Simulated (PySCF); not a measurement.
**SOF₂: NMR shifts, electronic excitations and core binding energies at several levels of theory**

How much do the NMR shifts, electronic excitations and core binding energies of SOF₂ (`O=S(F)F`) depend on the level of theory, and what does each level cost?

Computed with PySCF 2.14.0, with density-fitted response routines of our own, on a single molecule in the gas phase. Atoms are numbered from 0 throughout.

**What was measured.**

From NIST CCCBDB Release 22 (SRD 101), experimental polarizabilities, for the gas: polarisability 3.927 Å³.

The runs below are set against these values where they give the same quantity.

### Step 1. The molecule as given

4 atoms, charge 0, multiplicity 1; geometry from: GFN2-xTB. The atoms were then displaced at random by about 0.01 Å, so the start is not that level's minimum.

Bonds of the start (Å): O0–S1 1.43, S1–F2 1.68, S1–F3 1.64.

### Step 2. Relaxing the molecule at PBE0-D3(BJ)/def2-TZVP

The job: settings as JSON, then the geometry in Å.

```
{"job": {"xc": "PBE0", "basis": "def2-TZVP", "d3": "d3bj", "grid": 2, "shake": 0.01, "kind": "geom"}, "charge": 0, "multiplicity": 1}
O      1.413110    -0.126400    -0.165510
S      0.154370    -0.014860     0.506180
F     -0.703730     1.252520    -0.189910
F     -0.825750    -1.136630    -0.183760
```

Started as:

```console
> OMP_NUM_THREADS=1 python probes_run.py task.json out
```

This one command runs all jobs of the session in turn.

What it wrote:

```text
step   0  E = -672.82361263  max force = 0.035913
step   1  E = -672.82407409  max force = 0.049567
step   2  E = -672.82848907  max force = 0.022998
step   3  E = -672.82921062  max force = 0.004620
step   4  E = -672.82926280  max force = 0.004426
step   5  E = -672.82931984  max force = 0.000271
step   6  E = -672.82932017  max force = 0.000104
optimisation converged
```

Run time: 26 s. Hardware: 1 thread of Arm Neoverse V1, shared host; peak memory 0.49 GiB.

Relaxation path:

```csv
step,energy from step 0 (eV),largest force component (eV/Å)
0,0.0000,1.8467
1,-0.0126,2.5488
2,-0.1327,1.1826
3,-0.1523,0.2376
4,-0.1537,0.2276
5,-0.1553,0.0139
6,-0.1553,0.0053
```

Close pairs (by a distance rule), those that changed most:

```
 bond  before (Å)  after (Å)  change (Å)
S1–F2       1.681      1.588      -0.093
S1–F3       1.642      1.588      -0.054
O0–S1       1.431      1.419      -0.012
```

The end geometry stands in the next job.

```
                         at the end point                value
  point group (found at 0.08 Å tolerance)                   Cs
rotational constants (GHz, main isotopes)  8.542, 8.345, 4.940
                        dipole moment (D)                 1.65
```

### Step 3. Shielding tensors: PBE0/pcSseg-2

The job: settings as JSON, then the geometry in Å.

```
{"job": {"kind": "nmr", "xc": "PBE0", "basis": "pcSseg-2"}, "charge": 0, "multiplicity": 1}
O      0.585430    -1.194335    -0.416592
S     -0.043111    -0.253676     0.439975
F      0.780562     1.097771     0.306567
F     -1.285036     0.324933    -0.362736
```

Level: GIAO PBE0/pcSseg-2 NMR shielding, non-relativistic, gas phase.

What it wrote:

```text
coarse grid: 4888 points
cycle   1  E = -672.6505563928  dE =  9.523e-01  |g| = 1.029e+00  |ddm| = 1.923e+00
cycle   2  E = -672.0441237794  dE =  6.064e-01  |g| = 2.080e+00  |ddm| = 1.602e+00
cycle   3  E = -672.8073844203  dE = -7.633e-01  |g| = 3.472e-01  |ddm| = 1.228e+00
cycle   4  E = -672.8269459471  dE = -1.956e-02  |g| = 9.400e-02  |ddm| = 2.032e-01
cycle   5  E = -672.8282504743  dE = -1.305e-03  |g| = 1.326e-02  |ddm| = 4.988e-02
cycle   6  E = -672.8282785816  dE = -2.811e-05  |g| = 2.842e-03  |ddm| = 7.645e-03
cycle   7  E = -672.8282801992  dE = -1.618e-06  |g| = 5.758e-04  |ddm| = 2.745e-03
final grid: 46168 points
cycle   8  E = -672.8277847147  dE = -3.452e-05  |g| = 4.494e-03  |ddm| = 1.618e-02
cycle   9  E = -672.8277792051  dE =  5.510e-06  |g| = 6.987e-03  |ddm| = 5.850e-03
cycle  10  E = -672.8277872373  dE = -8.032e-06  |g| = 1.641e-03  |ddm| = 4.065e-03
cycle  11  E = -672.8277876933  dE = -4.559e-07  |g| = 1.610e-04  |ddm| = 1.043e-03
cycle  12  E = -672.8277876952  dE = -1.910e-09  |g| = 1.269e-04  |ddm| = 1.249e-04
cycle  13  E = -672.8277876975  dE = -2.380e-09  |g| = 1.487e-05  |ddm| = 5.559e-05
cycle  14  E = -672.8277876976  dE = -2.842e-11  |g| = 5.637e-06  |ddm| = 9.363e-06
converged SCF energy = -672.8277876976

GIAO shielding tensors (ppm)
atom      isotropic    diamagn.    paramagn.     s11        s22        s33       span
  0 O       15.999     391.291    -375.292   -175.860     85.331    138.527    314.388
  1 S      -48.523    1045.883   -1094.406   -328.371   -126.361    309.163    637.533
  2 F      102.249     471.493    -369.244    -55.510     47.039    315.218    370.728
  3 F      102.393     471.500    -369.107    -55.131     47.219    315.092    370.223
```

Run time: 7.7 s. Hardware: 1 thread of Arm Neoverse V1, shared host; peak memory 0.67 GiB.

The references, computed at this level on geometries of the same kind, shield at (ppm): 19F CFCl3 174.3, 17O H2O 329.5, 33S CS2 513. Their shielding less the atom's gives the shift. The references are single molecules in the gas phase, so shifts against H2O, NH3, PH3, H3PO4 or CFCl3 are not on the usual liquid scales and can be off by tens of ppm. Atoms listed in one row are averaged.

```
 atoms              environment  σ (ppm)  δ (ppm)
    O0               S=O oxygen     16.0    313.5
    S1  sulfur bonded to 2 F, O      -49      561
F2, F3     fluorine bonded to S    102.3     72.0
```

The run also stored atomic charges by several schemes (e):

```csv
atoms,Mulliken,IAO,Hirshfeld,ESP fit
O0,-0.43,-0.78,-0.26,-0.28
S1,0.93,1.72,0.50,0.52
"F2, F3",-0.25,-0.47,-0.12,-0.12
```

Mayer bond orders: O0–S1 1.91, S1–F2 0.90, S1–F3 0.90.

The fields below are evaluated on a grid from the run's orbitals.

Frontier orbitals at PBE0/pcSseg-2, with the share of their density that lies nearest to each atom:

```csv
orbital,energy (eV),lies on
HOMO,-9.74,"O0 46 %; S1 33 %; F2, F3 about 10 % each"
LUMO,-1.24,"S1 57 %; O0 17 %; F2, F3 about 13 % each"
```

ELF in a plane through or near 3 of the atoms.

Ten even steps from '0' (0.00) to '9' (0.87):
```
0000000000000000000000000000
0000000000000000000000000000
0000000000000000000000000000
0000000000111100000000000000
0000000013566520000000000000
0000000146899740000000000000
0000001479859951012331000000
0000002589848831367775200000
0000001368988634689997410000
0000000011334347974799620000
0000000001234437975699620000
0000001368998633689997410000
0000001589837831357775200000
0000001479859950012331000000
0000000146899741000000000000
0000000013566530000000000000
0000000000111100000000000000
0000000000000000000000000000
0000000000000000000000000000
0000000000000000000000000000
```
The map spans 7.9 Å across and 7.5 Å up, centred on the molecule. Atoms in the plane (x, y in Å): O0 (1.4, 0.0), F2 (-0.8, 1.1), F3 (-0.7, -1.2).

On the surface of density 0.002 e/bohr³ the electrostatic potential runs, from the 1st to the 99th percentile, from -0.96 V near O0 to 1.82 V near S1.

### Step 4. Excited states and response: PBE0/aug-cc-pVTZ

The job: settings as JSON, then the geometry in Å.

```
{"job": {"kind": "uv", "xc": "PBE0", "basis": "aug-cc-pVTZ", "ip": false, "dynamic": true}, "charge": 0, "multiplicity": 1}
O      0.585430    -1.194335    -0.416592
S     -0.043111    -0.253676     0.439975
F      0.780562     1.097771     0.306567
F     -1.285036     0.324933    -0.362736
```

Method: TDDFT PBE0/aug-cc-pVTZ, vertical, gas phase, core orbitals frozen in the response.

What it wrote:

```text
coarse grid: 4888 points
cycle   1  E = -672.6303399851  dE =  9.655e-01  |g| = 1.009e+00  |ddm| = 3.194e+00
cycle   2  E = -672.0270791867  dE =  6.033e-01  |g| = 2.061e+00  |ddm| = 2.664e+00
cycle   3  E = -672.7843575656  dE = -7.573e-01  |g| = 3.541e-01  |ddm| = 1.916e+00
cycle   4  E = -672.8048016388  dE = -2.044e-02  |g| = 8.609e-02  |ddm| = 3.921e-01
cycle   5  E = -672.8058653884  dE = -1.064e-03  |g| = 1.358e-02  |ddm| = 9.242e-02
cycle   6  E = -672.8058998813  dE = -3.449e-05  |g| = 3.051e-03  |ddm| = 1.258e-02
cycle   7  E = -672.8059017919  dE = -1.911e-06  |g| = 5.154e-04  |ddm| = 4.094e-03
final grid: 46168 points
cycle   8  E = -672.8101070149  dE = -2.459e-05  |g| = 5.108e-03  |ddm| = 4.185e-02
cycle   9  E = -672.8101008343  dE =  6.181e-06  |g| = 7.614e-03  |ddm| = 1.221e-02
cycle  10  E = -672.8101101146  dE = -9.280e-06  |g| = 2.052e-03  |ddm| = 8.772e-03
cycle  11  E = -672.8101108518  dE = -7.372e-07  |g| = 1.385e-04  |ddm| = 1.939e-03
cycle  12  E = -672.8101108545  dE = -2.636e-09  |g| = 7.250e-05  |ddm| = 1.717e-04
cycle  13  E = -672.8101108552  dE = -6.887e-10  |g| = 2.571e-05  |ddm| = 8.551e-05
converged SCF energy = -672.8101108552

Static polarisability (au): isotropic 26.282, principal 22.626 26.402 29.817

Singlet excitations
state   eV       nm        f      main configurations
  1   6.7085    184.8   0.03197   H->L 0.95
  2   7.8827    157.3   0.01072   H->L+1 0.57, H-1->L 0.41
  3   8.6163    143.9   0.01320   H-2->L 0.92
  4   8.9497    138.5   0.10847   H-1->L 0.42, H->L+1 0.34
  5   8.9959    137.8   0.00415   H-1->L+1 0.93
  6   9.2402    134.2   0.10718   H->L+3 0.51, H->L+2 0.44
  7   9.2932    133.4   0.06406   H->L+2 0.47, H->L+3 0.39
  8   9.8257    126.2   0.00046   H-3->L 0.75, H-2->L+1 0.22
  9  10.0273    123.6   0.01707   H->L+4 0.97
 10  10.0346    123.6   0.04307   H-2->L+1 0.66, H-3->L 0.22

Triplet excitations (Tamm-Dancoff, eV): 5.4677 6.6590 6.8767 7.8434
```

Wall time 13 s (1 thread of Arm Neoverse V1, shared host); peak memory 0.68 GiB.

The orbitals next to the gap, with their largest atomic shares:

```csv
orbital,eV,atoms
HOMO−3,-13.07,"F2 46 %, F3 46 %, S1 7 %"
HOMO−2,-11.87,"O0 45 %, S1 21 %, F2 17 %"
HOMO−1,-11.12,"O0 62 %, S1 16 %, F3 11 %"
HOMO,-9.75,"O0 42 %, S1 36 %, F2 11 %"
LUMO,-1.32,"S1 58 %, O0 20 %, F2 11 %"
LUMO+1,-0.20,"S1 62 %, O0 14 %, F2 12 %"
LUMO+2,0.65,"S1 78 %, O0 8 %, F3 7 %"
```

With each of the 10 states as a Gaussian band of 0.4 eV half-width at 1/e, the curve within the window shown has maxima at 185 nm (ε 1,300), 136 nm (ε 10,000) L/(mol cm). Beyond the last state computed it falls off for lack of states. The curve at chosen wavelengths:

```
 nm  ε (L/mol/cm)
120          1386
123          2515
127          3070
130          5328
133          8777
136         10052
140          7223
143          4143
146          1943
150           682
153           477
156           464
159           426
163           280
166           184
169           177
172           295
176           641
179           960
182          1209
186          1281
189          1130
192           876
195           604
199           312
202           170
```

Leading natural transition orbitals of singlet state 4: the hole lies on O0 38 %; S1 34 %; F2, F3 about 14 % each; the particle on S1 45 %; O0 33 %; F2, F3 about 11 % each.

Leading natural transition orbitals of singlet state 1: the hole lies on O0 63 %; S1 22 %; F2, F3 about 8 % each; the particle on S1 57 %; O0 19 %; F2, F3 about 12 % each.

Ground-state properties from the same run:

```csv
property,computed,measured
dipole moment (D),1.66,–
polarisability (Å³),3.89,3.93
HOMO–LUMO gap (eV),8.43,–
−ε(HOMO) (eV),9.75,–
C6 with itself (au),354,–
```

Measured: gas; NIST CCCBDB Release 22 (SRD 101), experimental polarizabilities.

### Step 5. Excited states and response: CAM-B3LYP/aug-cc-pVTZ

The job: settings as JSON, then the geometry in Å.

```
{"job": {"kind": "uv", "xc": "CAM-B3LYP", "basis": "aug-cc-pVTZ", "ip": false, "dynamic": false}, "charge": 0, "multiplicity": 1}
O      0.585430    -1.194335    -0.416592
S     -0.043111    -0.253676     0.439975
F      0.780562     1.097771     0.306567
F     -1.285036     0.324933    -0.362736
```

Level: TDDFT CAM-B3LYP/aug-cc-pVTZ, vertical, gas phase, core orbitals frozen in the response.

What it wrote:

```text
coarse grid: 4888 points
cycle   1  E = -672.9698234677  dE =  9.657e-01  |g| = 1.064e+00  |ddm| = 3.209e+00
cycle   2  E = -672.6678873951  dE =  3.019e-01  |g| = 1.721e+00  |ddm| = 2.352e+00
cycle   3  E = -673.1571745397  dE = -4.893e-01  |g| = 2.196e-01  |ddm| = 1.499e+00
cycle   4  E = -673.1642930666  dE = -7.119e-03  |g| = 6.928e-02  |ddm| = 2.492e-01
cycle   5  E = -673.1649584329  dE = -6.654e-04  |g| = 1.100e-02  |ddm| = 7.134e-02
cycle   6  E = -673.1649783872  dE = -1.995e-05  |g| = 2.024e-03  |ddm| = 1.127e-02
cycle   7  E = -673.1649795288  dE = -1.142e-06  |g| = 4.781e-04  |ddm| = 3.580e-03
final grid: 46168 points
cycle   8  E = -673.1615971503  dE = -1.194e-05  |g| = 4.252e-03  |ddm| = 2.740e-02
cycle   9  E = -673.1615948435  dE =  2.307e-06  |g| = 5.886e-03  |ddm| = 8.781e-03
cycle  10  E = -673.1615994076  dE = -4.564e-06  |g| = 5.276e-04  |ddm| = 5.223e-03
cycle  11  E = -673.1615994435  dE = -3.592e-08  |g| = 2.629e-04  |ddm| = 7.257e-04
cycle  12  E = -673.1615994546  dE = -1.101e-08  |g| = 4.157e-05  |ddm| = 2.548e-04
cycle  13  E = -673.1615994549  dE = -3.573e-10  |g| = 7.349e-06  |ddm| = 4.809e-05
converged SCF energy = -673.1615994549

Static polarisability (au): isotropic 26.330, principal 22.628 26.464 29.897

Singlet excitations
state   eV       nm        f      main configurations
  1   6.7275    184.3   0.03250   H->L 0.93
  2   7.9287    156.4   0.01091   H->L+1 0.50, H-1->L 0.39, H->L+5 0.08
  3   8.7102    142.3   0.01326   H-2->L 0.88
  4   8.9993    137.8   0.10601   H-1->L 0.41, H->L+1 0.34
  5   9.0895    136.4   0.00452   H-1->L+1 0.78, H-1->L+5 0.16
  6   9.3505    132.6   0.11156   H->L+3 0.43, H->L+2 0.41
  7   9.3911    132.0   0.07760   H->L+2 0.48, H->L+3 0.31
  8  10.0420    123.5   0.00144   H-3->L 0.52, H-2->L+1 0.34
  9  10.1835    121.8   0.02323   H->L+4 0.89
 10  10.2242    121.3   0.05041   H-3->L 0.41, H-2->L+1 0.40

Triplet excitations (Tamm-Dancoff, eV): 5.5451 6.7584 6.9709 7.9656
```

Wall time 12 s (1 thread of Arm Neoverse V1, shared host); peak memory 0.7 GiB.

Key values: HOMO -11.25 eV, LUMO -0.25 eV; lowest singlet 6.73 eV.

(Part 1 of 2 ends here.)
